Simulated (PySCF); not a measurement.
# B2PLYP/STO-3G run of N2 (nitrogen)

What is the energy change on altering one bond length of N2 (nitrogen) at B2PLYP/STO-3G? 

The calculation is run with PySCF 2.14.0.

15 further runs of the same task are left out: 6 that didn't finish, 9 set aside as unsound or not needed.

### 1 Starting point

N2: 2 atoms, total charge 0, spin state singlet. As SMILES, `N#N`. The coordinates come from a PBE0-D4/def2-TZVP relaxation.

Bond lengths: N1–N2 1.090 Å.

### 2 The energy at B2PLYP/STO-3G

job.py reads:

```python
from pyscf import gto, dft, mp

system = gto.Mole()
system.atom = 'N 0.465500 -0.150300 0.239800; N -0.465500 0.150300 -0.239800'
system.basis = 'sto-3g'
system.verbose = 4
system.max_memory = 1860
system.build()

ks = dft.RKS(system)
ks.xc = '0.53*HF + 0.47*B88, 0.73*LYP'
ks.grids.level = 5
ks.conv_tol = 1e-10
ks.kernel()
if not ks.converged:
    ks = ks.newton().run(ks.mo_coeff, ks.mo_occ)

pt = mp.MP2(ks, frozen=2).run()
e_tot = ks.e_tot + 0.27 * pt.e_corr
print('PT2 part  %.8f' % (0.27 * pt.e_corr))
print('Final energy', e_tot)
```

Started as:

```bash
$ OMP_NUM_THREADS=1 python job.py
```

Standard output:

```text
PySCF version 2.14.0

[INPUT] num. atoms = 2
[INPUT] num. electrons = 14
[INPUT] charge = 0
[INPUT] spin (= nelec alpha-beta = 2S) = 0
[INPUT] symmetry False subgroup None
[INPUT] Mole.unit = angstrom
[INPUT] Symbol           X                Y                Z      unit          X                Y                Z       unit  Magmom
[INPUT]  1 N      0.465500000000  -0.150300000000   0.239800000000 AA    0.879667510985  -0.284025836522   0.453156324671 Bohr   0.0
[INPUT]  2 N     -0.465500000000   0.150300000000  -0.239800000000 AA   -0.879667510985   0.284025836522  -0.453156324671 Bohr   0.0

nuclear repulsion = 23.7983417806894
number of shells = 6
number of NR pGTOs = 30
number of NR cGTOs = 10
basis = sto-3g
ecp = {}

******** <class 'pyscf.dft.rks.RKS'> ********
method = RKS
initial guess = minao
damping factor = 0
level_shift factor = 0
DIIS = <class 'pyscf.scf.diis.CDIIS'>
diis_start_cycle = 1
diis_space = 8
diis_damp = 0
SCF conv_tol = 1e-10
SCF conv_tol_grad = None
SCF max_cycles = 50
direct_scf = True
direct_scf_tol = 1e-13
XC library pyscf.dft.libxc version 7.0.0
    S. Lehtola, C. Steigemann, M. J.T. Oliveira, and M. A.L. Marques.,  SoftwareX 7, 1–5 (2018)
XC functionals = 0.53*HF + 0.47*B88, 0.73*LYP
    A. D. Becke.,  Phys. Rev. A 38, 3098 (1988)
    C. Lee, W. Yang, and R. G. Parr.,  Phys. Rev. B 37, 785 (1988)
    B. Miehlich, A. Savin, H. Stoll, and H. Preuss.,  Chem. Phys. Lett. 157, 200 (1989)
radial grids:
    Treutler-Ahlrichs [JCP 102, 346 (1995); DOI:10.1063/1.469408] (M4) radial grids

becke partition: Becke, JCP 88, 2547 (1988); DOI:10.1063/1.454033
pruning grids: <function nwchem_prune>
grids dens level: 5
symmetrized grids: False
atomic radii adjust function: <function treutler_atomic_radii_adjust>
small_rho_cutoff = 0
Set gradient conv threshold to 1e-05
Initial guess from minao.
tot grids = 84232
init E= -108.115596123277
  HOMO = -0.331430864197849  LUMO = 0.0915495541825732  gap/eV = 11.50988
cycle= 1 E= -107.856434820408  delta_E= 0.259  |g|= 0.0512  |ddm|= 2.38
  HOMO = -0.429819323835373  LUMO = 0.147318118098597  gap/eV = 15.70471
cycle= 2 E= -107.856880323335  delta_E= -0.000446  |g|= 0.00338  |ddm|= 0.0934
  HOMO = -0.429343468974827  LUMO = 0.147982202836711  gap/eV = 15.70983
cycle= 3 E= -107.856884465391  delta_E= -4.14e-06  |g|= 0.000272  |ddm|= 0.01
  HOMO = -0.429298754544461  LUMO = 0.148037178960442  gap/eV = 15.71011
cycle= 4 E= -107.856884487469  delta_E= -2.21e-08  |g|= 5.24e-08  |ddm|= 0.000784
  HOMO = -0.429298791978536  LUMO = 0.148037131795932  gap/eV = 15.71011
cycle= 5 E= -107.856884487469  delta_E=    0  |g|= 1.63e-10  |ddm|= 1.6e-07
  HOMO = -0.429298791972093  LUMO = 0.148037131803917  gap/eV = 15.71011
Extra cycle  E= -107.856884487469  delta_E= 2.84e-14  |g|= 6.42e-11  |ddm|= 3.98e-10
converged SCF energy = -107.856884487469

******** <class 'pyscf.mp.mp2.RMP2'> ********
nocc = 5, nmo = 8
frozen orbitals 2
E(RMP2) = -108.054124785451  E_corr = -0.197240297981777
E(SCS-RMP2) = -108.049289222762  E_corr = -0.192404735292811
E_corr(same-spin) = -0.0510964872522929
E_corr(oppo-spin) = -0.146143810729484
PT2 part  -0.05325488
Final energy -107.91013936792415
```

Run time: 1.1 s. Hardware: 1 thread of Arm Neoverse V1, shared host; peak memory 0.15 GiB.

### 3 The distorted shape

input.py reads:

```python
from pyscf import gto, dft, mp

molecule = gto.M(
    atom='''
N      1.231584    -0.397651     0.634443
N     -0.879668     0.284026    -0.453156
''',
    verbose=3,
    spin=0,
    max_memory=1860,
    unit='bohr',
    charge=0,
    basis='sto-3g',
)

ks = dft.RKS(molecule, xc='0.53*HF + 0.47*B88, 0.73*LYP')
ks.conv_tol = 1e-10
ks.grids.level = 5
ks.kernel()
if not ks.converged:
    ks = ks.newton().run(ks.mo_coeff, ks.mo_occ)

pt = mp.MP2(ks, frozen=2).run()
e_tot = ks.e_tot + 0.27 * pt.e_corr
print('PT2 part  %.8f' % (0.27 * pt.e_corr))
print('E(%s) = %.9f' % ('B2PLYP', e_tot))
```

Started as:

```bash
$ OMP_NUM_THREADS=1 python input.py
```

Standard output:

```text
converged SCF energy = -107.826691930661
E(RMP2) = -108.169499248153  E_corr = -0.342807317492213
E(SCS-RMP2) = -108.155569002981  E_corr = -0.328877072320366
PT2 part  -0.09255798
E(B2PLYP) = -107.919249906
```

Run time: 1.1 s. Hardware: 1 thread of Arm Neoverse V1, shared host; peak memory 0.15 GiB.

### 4 What came out

Level: B2PLYP/STO-3G, 2 core orbitals frozen.

| quantity | value |
| --- | --- |
| first shape: total energy | -107.91014 Eh |
| first shape: dipole moment (SCF part) | 0.00 D |
| first shape: HOMO energy (SCF part's orbitals) | -11.68 eV |
| first shape: LUMO energy (SCF part's orbitals) | 4.03 eV |
| first shape: HOMO–LUMO gap (SCF part's orbitals) | 15.71 eV |
| distorted shape: total energy | -107.91925 Eh |
| distorted shape: dipole moment (SCF part) | 0.00 D |
| distorted shape: HOMO energy (SCF part's orbitals) | -10.36 eV |
| distorted shape: LUMO energy (SCF part's orbitals) | 2.16 eV |
| distorted shape: HOMO–LUMO gap (SCF part's orbitals) | 12.52 eV |
| energy change with the N1–N2 bond stretched from 1.090 to 1.308 Å | -0.248 eV |

**Reading.** With the N1–N2 bond stretched from 1.090 to 1.308 Å the energy falls by 0.25 eV (5.7 kcal/mol). The first shape isn't relaxed at this level, so the change isn't measured from a minimum. The minimal basis adds a large error of its own.
